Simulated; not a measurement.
# SiNH₃ (triplet): correlated methods under varied settings at distance N1–H4 along a hydrogen transfer = 1.213 Å

What do other methods and options give for SiNH₃ (triplet) at this geometry, and how long do they take?

Program: an electronic-structure code, Gaussian basis. Level of theory: the settings change from run to run. These are calculated values, not measurements.

7 further runs of the same task are left out: 6 that didn't finish, 1 set aside as unsound or not needed.

**1. The geometry**

The geometry derives from fragments relaxed apart (PBE0/def2-TZVP) and kept rigid, so it is no stationary point. A hydrogen atom is moved between rigid fragments.

5 atoms, charge 0, spin multiplicity 3.

Atoms are counted from 1 here; the program's logs count them from 0.

Bond lengths: N1–H2 1.012 Å, N1–H3 1.012 Å, N1–H4 1.213 Å. Angles: H2–N1–H3 107.1°, H2–N1–H4 107.1°, H3–N1–H4 107.1°.

Geometry (Å):

```xyz
5
charge 0, multiplicity 3
N    -1.97724   -0.01264   -0.01967
H    -2.27452    0.95520   -0.01966
H    -2.27452   -0.41493    0.86059
H    -0.76424   -0.01264   -0.01967
Si    1.17676   -0.01263   -0.01967
```

**2. MP2 on UHF/cc-pVDZ**

in.yaml reads:

```yaml
crystal:
  periodic: [false, false, false]
  atoms:
    - {symbol: N, position_ang: [-1.977236, -0.012635, -0.019666]}
    - {symbol: H, position_ang: [-2.274516, 0.955198, -0.019665]}
    - {symbol: H, position_ang: [-2.274515, -0.414935, 0.860594]}
    - {symbol: H, position_ang: [-0.764236, -0.012635, -0.019666]}
    - {symbol: Si, position_ang: [1.176764, -0.012634, -0.019666]}
basis:
  gaussian: {orbitals: cc-pVDZ, point_charges: [{charge: -0.50, position_ang: [5.163, 0.735, -0.985]}]}
magnetization: {spin_polarized: true, initial_magnetization: 2}
correlation: {method: mp2, electrons: outside_noble_gas}
```

Launch:

```bash
> dft run in.yaml --threads 1 --pin off --events-out ev --progress --plain --max-ram 2393MiB
```

The log of the run:

```text
Functional definition: HF
  name "HF"
  cite "Fock, Z. Phys. 61, 126 (1930) doi:10.1007/BF01340294"
  parent pbe
  exchange = exact_x
  correlation = 0
451 factors; integrals over basis functions are off by at most 1.5e-3 eV
mean field evaluation 1: about -9384.9291 eV, gradient 2.2e1 eV
mean field evaluation 2: about -9384.9297 eV, gradient 2.2e1 eV
mean field evaluation 4: about -9387.8290 eV, gradient 2.2e0 eV
mean field evaluation 8: about -9387.9137 eV, gradient 9.8e-2 eV
mean field evaluation 16: about -9388.1278 eV, gradient 1.2e0 eV
mean field evaluation 32: about -9388.1471 eV, gradient 8.4e-2 eV
mean field -9388.14894513 eV, -345.0081102177 hartree, gradient 1.7e-6 eV, S^2 2.019128; 8 other end points of the search recorded, 0 dependent functions left out
6 core orbitals not correlated: weight in the atoms' cores, before any rotation towards them, 1.000 or more for the frozen orbitals, at most 0.000 for the correlated occupied ones
reference -9388.14894513 eV, -345.0081102177 hartree; 7, 5 occupied and 34, 36 virtual orbitals, 451 factors
second order -6.62056584 eV of doubles, -0.00000000 eV of singles
Total energy: -9394.76951098 eV, -345.2514115248 hartree
```

Run time: 0.9 s. Hardware: 1 thread of Arm Neoverse V2, shared host.

From the report: ⟨S²⟩ of the determinant 2.019 (pure triplet: 2.00).

**3. CISD/cc-pVDZ**

in.yaml, as its differences from that of step 2:

```diff
@@ -9,4 +9,6 @@
 basis:
-  gaussian: {orbitals: cc-pVDZ, point_charges: [{charge: -0.50, position_ang: [5.163, 0.735, -0.985]}]}
-magnetization: {spin_polarized: true, initial_magnetization: 2}
-correlation: {method: mp2, electrons: outside_noble_gas}
+  gaussian: {orbitals: cc-pVDZ}
+magnetization: {spin_polarized: false, initial_magnetization: 2}
+correlation: {active_space: {ras: {orbitals: [5, 2, 34], electrons: 12, max_holes: 2, max_particles: 2}, fixed_orbitals: true}}
+accuracy: high
+output: {forces: true}
```

Launched as before.

The log of the run:

```text
Functional definition: HF
  name "HF"
  cite "Fock, Z. Phys. 61, 126 (1930) doi:10.1007/BF01340294"
  parent pbe
  exchange = exact_x
  correlation = 0
1001 factors; integrals over basis functions are off by at most 3.2e-9 eV
mean field evaluation 1: about -9385.0731 eV, gradient 2.9e1 eV
mean field evaluation 2: about -9385.0736 eV, gradient 2.9e1 eV
mean field evaluation 4: about -9387.6887 eV, gradient 2.3e0 eV
mean field evaluation 8: about -9387.7490 eV, gradient 1.9e-1 eV
mean field evaluation 16: about -9387.7503 eV, gradient 2.6e-2 eV
mean field evaluation 32: about -9387.7849 eV, gradient 1.0e0 eV
mean field evaluation 64: about -9387.9343 eV, gradient 1.7e-1 eV
mean field evaluation 96: about -9387.7147 eV, gradient 1.2e-1 eV
mean field -9387.94040069 eV, -345.0004463507 hartree, gradient 2.5e-8 eV, S^2 2.000000; 10 other end points of the search recorded, 0 dependent functions left out
reference -9387.94040069 eV, -345.0004463507 hartree; 13, 11 occupied and 34, 36 virtual orbitals, 1001 factors
state -9394.95208162 eV, -345.2581208724 hartree
the calculation of the forces begins
Total energy: -9394.95208162 eV, -345.2581208724 hartree
Atom 0 at    -1.977236    -0.012635    -0.019666 Å, force     3.934397    -0.628143    -0.977714 eV/Å
Atom 1 at    -2.274516     0.955198    -0.019665 Å, force     0.315882     0.479985     0.170287 eV/Å
Atom 2 at    -2.274515    -0.414935     0.860594 Å, force     0.315882    -0.044637     0.507337 eV/Å
Atom 3 at    -0.764236    -0.012635    -0.019666 Å, force    -5.291383     0.154567     0.240589 eV/Å
Atom 4 at     1.176764    -0.012634    -0.019666 Å, force     0.725222     0.038228     0.059502 eV/Å
Dipole moment:    -0.095159     0.168659     0.262520 e Å
```

Wall time 8 s (1 thread of Arm Neoverse V2, shared host).

From the report: 127,368 determinants.

**4. CCSD(T) on ROHF/cc-pVDZ**

in.yaml, as its differences from that of step 3:

```diff
@@ -11,4 +11,3 @@
 magnetization: {spin_polarized: false, initial_magnetization: 2}
-correlation: {active_space: {ras: {orbitals: [5, 2, 34], electrons: 12, max_holes: 2, max_particles: 2}, fixed_orbitals: true}}
+correlation: {method: ccsd_t, electrons: outside_noble_gas}
 accuracy: high
-output: {forces: true}
```

Launched as before.

The log of the run:

```text
Functional definition: HF
  name "HF"
  cite "Fock, Z. Phys. 61, 126 (1930) doi:10.1007/BF01340294"
  parent pbe
  exchange = exact_x
  correlation = 0
1001 factors; integrals over basis functions are off by at most 3.2e-9 eV
mean field evaluation 1: about -9385.0731 eV, gradient 2.9e1 eV
mean field evaluation 2: about -9385.0736 eV, gradient 2.9e1 eV
mean field evaluation 4: about -9387.6887 eV, gradient 2.3e0 eV
mean field evaluation 8: about -9387.7490 eV, gradient 1.9e-1 eV
mean field evaluation 16: about -9387.7503 eV, gradient 2.6e-2 eV
mean field evaluation 32: about -9387.7392 eV, gradient 5.8e-1 eV
mean field evaluation 64: about -9387.7496 eV, gradient 9.1e-8 eV
mean field evaluation 96: about -9387.9404 eV, gradient 1.2e-6 eV
mean field evaluation 128: about -9387.7495 eV, gradient 1.0e-1 eV
mean field evaluation 160: about -9387.7148 eV, gradient 3.4e-3 eV
mean field evaluation 192: about -9387.7093 eV, gradient 1.1e0 eV
mean field evaluation 224: about -9383.3805 eV, gradient 1.2e0 eV
mean field evaluation 256: about -9383.9472 eV, gradient 2.3e-2 eV
mean field evaluation 288: about -9387.7148 eV, gradient 8.5e-3 eV
mean field evaluation 320: about -9383.0940 eV, gradient 5.1e0 eV
mean field evaluation 352: about -9387.7148 eV, gradient 2.8e-3 eV
mean field evaluation 384: about -9381.1331 eV, gradient 1.8e1 eV
mean field evaluation 416: about -9381.8368 eV, gradient 1.1e-1 eV
mean field evaluation 448: about -9387.7496 eV, gradient 1.2e-2 eV
mean field evaluation 480: about -9383.3038 eV, gradient 5.0e-1 eV
mean field evaluation 512: about -9381.1281 eV, gradient 1.8e1 eV
mean field -9387.94040069 eV, -345.0004463507 hartree, gradient 2.5e-8 eV, S^2 2.000000; 14 other end points of the search recorded, 0 dependent functions left out
mean field evaluation 544: about -9387.9057 eV, gradient 1.0e-2 eV
mean field evaluation 576: about -9388.0290 eV, gradient 1.2e0 eV
mean field evaluation 608: about -9387.8720 eV, gradient 1.4e-3 eV
mean field evaluation 640: about -9387.6729 eV, gradient 4.7e0 eV
determinant -9387.94040069 eV, -345.0004463507 hartree, with singles and doubles -9395.61804378 eV, -345.2825945302 hartree
determinant -9387.74955445 eV, -344.9934328807 hartree, with singles and doubles -9395.46602470 eV, -345.2770079322 hartree
determinant -9387.71481613 eV, -344.9921562711 hartree, with singles and doubles -9395.42716447 eV, -345.2755798448 hartree
determinant -9387.94040069 eV, -345.0004463507 hartree, with singles and doubles -9395.61873996 eV, -345.2826201143 hartree
determinant -9387.74955445 eV, -344.9934328807 hartree, with singles and doubles -9395.46486517 eV, -345.2769653201 hartree
determinant -9387.71481613 eV, -344.9921562711 hartree, with singles and doubles -9395.42663769 eV, -345.2755604864 hartree
6 core orbitals not correlated: weight in the atoms' cores, before any rotation towards them, 1.000 or more for the frozen orbitals, at most 0.000 for the correlated occupied ones
reference -9387.94040069 eV, -345.0004463507 hartree; 7, 5 occupied and 34, 36 virtual orbitals, 1001 factors
second order -6.66410336 eV of doubles, -0.06895769 eV of singles
cycle   1  -7.67833985 eV  change   -5.8e-7 eV  update   2.3e-6
cycle   2  -7.67833991 eV  change   -6.6e-8 eV  update   1.7e-6
cycle   3  -7.67833996 eV  change   -5.0e-8 eV  update   1.1e-6
cycle   4  -7.67833970 eV  change    2.6e-7 eV  update   3.4e-7
cycle   5  -7.67833960 eV  change    9.9e-8 eV  update   1.8e-7
cycle   6  -7.67833963 eV  change   -3.1e-8 eV  update   1.1e-7
cycle   7  -7.67833962 eV  change    8.7e-9 eV  update   8.3e-8
cycle   8  -7.67833966 eV  change   -3.4e-8 eV  update   7.2e-8
cycle   9  -7.67833965 eV  change    6.7e-9 eV  update   6.1e-8
cycle  10  -7.67833966 eV  change   -5.7e-9 eV  update   5.9e-8
cycle  11  -7.67833943 eV  change    2.3e-7 eV  update   1.1e-7
cycle  12  -7.67833941 eV  change    1.6e-8 eV  update   6.5e-8
cycle  13  -7.67833940 eV  change    1.5e-8 eV  update   5.8e-8
cycle  14  -7.67833939 eV  change    9.8e-9 eV  update   5.6e-8
cycle  15  -7.67833939 eV  change    4.3e-9 eV  update   5.3e-8
cycle  16  -7.67833939 eV  change   -3.0e-9 eV  update   4.7e-8
cycle  17  -7.67833938 eV  change    8.5e-9 eV  update   3.3e-8
cycle  18  -7.67833937 eV  change    6.0e-9 eV  update   1.5e-8
cycle  19  -7.67833937 eV  change    4.7e-9 eV  update   5.5e-9
cycle  20  -7.67833937 eV  change   8.2e-10 eV  update   2.4e-9
cycle  21  -7.67833937 eV  change  -8.8e-11 eV  update   1.0e-9
perturbative correction -0.19017610 eV, -0.0069888426 hartree
Total energy: -9395.80891615 eV, -345.2896089606 hartree
```

Wall time 14 s (1 thread of Arm Neoverse V2, shared host).

From the report: correlation -7.8685 eV; T1 0.025; largest double amplitude 0.07.

**5. CCSD(T) on ROHF/cc-pVDZ**

in.yaml, as its differences from that of step 4:

```diff
@@ -11,3 +11,2 @@
 magnetization: {spin_polarized: false, initial_magnetization: 2}
-correlation: {method: ccsd_t, electrons: outside_noble_gas}
-accuracy: high
+correlation: {method: ccsd_t, electrons: all}
```

The command is unchanged.

The log of the run:

```text
Functional definition: HF
  name "HF"
  cite "Fock, Z. Phys. 61, 126 (1930) doi:10.1007/BF01340294"
  parent pbe
  exchange = exact_x
  correlation = 0
451 factors; integrals over basis functions are off by at most 1.5e-3 eV
mean field evaluation 1: about -9385.0736 eV, gradient 2.9e1 eV
mean field evaluation 2: about -9385.0740 eV, gradient 2.9e1 eV
mean field evaluation 4: about -9387.6888 eV, gradient 2.3e0 eV
mean field evaluation 8: about -9387.7499 eV, gradient 6.7e-2 eV
mean field evaluation 16: about -9387.9137 eV, gradient 2.4e0 eV
mean field evaluation 32: about -9387.7503 eV, gradient 2.7e-2 eV
mean field evaluation 64: about -9387.7485 eV, gradient 3.4e-1 eV
mean field evaluation 96: about -9387.7437 eV, gradient 1.5e-1 eV
mean field evaluation 128: about -9387.6465 eV, gradient 2.4e0 eV
mean field evaluation 160: about -9387.7148 eV, gradient 4.0e-3 eV
mean field evaluation 192: about -9383.9482 eV, gradient 7.0e-1 eV
mean field evaluation 224: about -9387.9401 eV, gradient 1.3e-1 eV
mean field evaluation 256: about -9384.0675 eV, gradient 7.6e0 eV
mean field evaluation 288: about -9387.9403 eV, gradient 3.7e-3 eV
mean field evaluation 320: about -9382.3627 eV, gradient 1.8e1 eV
mean field evaluation 352: about -9381.8445 eV, gradient 1.1e0 eV
mean field evaluation 384: about -9387.7497 eV, gradient 2.0e-1 eV
mean field evaluation 416: about -9383.2498 eV, gradient 2.2e0 eV
mean field evaluation 448: about -9381.4413 eV, gradient 8.2e0 eV
mean field -9387.94035708 eV, -345.0004447481 hartree, gradient 2.7e-6 eV, S^2 2.000000; 14 other end points of the search recorded, 0 dependent functions left out
mean field evaluation 480: about -9387.9057 eV, gradient 4.1e-3 eV
mean field evaluation 512: about -9387.7851 eV, gradient 3.3e0 eV
mean field evaluation 544: about -9387.8726 eV, gradient 4.2e-1 eV
determinant -9387.94035708 eV, -345.0004447481 hartree, with singles and doubles -9395.82030991 eV, -345.2900276735 hartree
determinant -9387.74952317 eV, -344.9934317314 hartree, with singles and doubles -9395.66833748 eV, -345.2844427898 hartree
determinant -9387.71478453 eV, -344.9921551100 hartree, with singles and doubles -9395.62944472 eV, -345.2830135070 hartree
determinant -9387.94035708 eV, -345.0004447481 hartree, with singles and doubles -9395.82101787 eV, -345.2900536904 hartree
determinant -9387.74952317 eV, -344.9934317314 hartree, with singles and doubles -9395.66722258 eV, -345.2844018177 hartree
determinant -9387.71478453 eV, -344.9921551100 hartree, with singles and doubles -9395.62892289 eV, -345.2829943302 hartree
mean field evaluation 576: about -9387.9403 eV, gradient 8.0e-2 eV
reference -9387.94035708 eV, -345.0004447481 hartree; 13, 11 occupied and 34, 36 virtual orbitals, 451 factors
second order -6.88398046 eV of doubles, -0.06919572 eV of singles
cycle   1  -7.88066131 eV  change   -5.2e-7 eV  update   2.3e-6
perturbative correction -0.19552489 eV, -0.0071854072 hartree
Total energy: -9396.01654327 eV, -345.2972391165 hartree
```

Run time: 20 s. Hardware: 1 thread of Arm Neoverse V2, shared host.

From the report: correlation -8.0762 eV; T1 0.017; largest double amplitude 0.07.

[end of part 1 of 2]
